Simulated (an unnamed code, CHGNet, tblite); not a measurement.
**Ladder of methods for the volume per atom of black phosphorus**

Reference value: 18.97 Å³/atom (measured, temperature not stated, no zero-point or thermal correction; as tabulated in Appalakondaiah et al. (2012), arXiv:1211.3512).

Task: What do GFN2-xTB, CHGNet-r²SCAN, PBE, r²SCAN, HSE06 give, and how far is each from the reference?

Result: 
```csv
level (code),value (Å³/atom),difference (%)
GFN2-xTB (tblite),17.71,-6.6
CHGNet-r²SCAN (CHGNet),21.00,+10.7
PBE (unnamed code),21.34,+12.5
r²SCAN (unnamed code),20.71,+9.2
HSE06 (unnamed code),20.83,+9.8
```

The reference's temperature isn't stated, so close values are not ranked against it. Off by more than 3.8 % (a bound picked here): GFN2-xTB (-6.6 %), CHGNet-r²SCAN (+10.7 %), PBE (+12.5 %), r²SCAN (+9.2 %), HSE06 (+9.8 %). PBE's large miss is no change of phase: the cell keeps the black phosphorus structure (Cmce), but without a dispersion term the layers lie too far apart.

The measured value isn't corrected to a static lattice, so vibrations enter the comparison. A static lattice is as a rule a little smaller than the measured one.  GFN2-xTB: the method was fitted mainly to molecules. GFN2-xTB: the run uses a supercell at the zone centre in place of a k mesh. PBE, r²SCAN, HSE06: the cell comes from a level without a dispersion term, which matters for the spacing of layers, chains or molecules. Cutoffs and k meshes differ between the levels. The unnamed code's density-functional and Hartree–Fock values are scalar-relativistic unless marked +SOC, with PAW data made under PBE.

Machine-learned potentials (CHGNet-r²SCAN) are trained on DFT data, which may include these solids.

Differences are worked out from the printed values.

The unnamed code is an electronic-structure program.
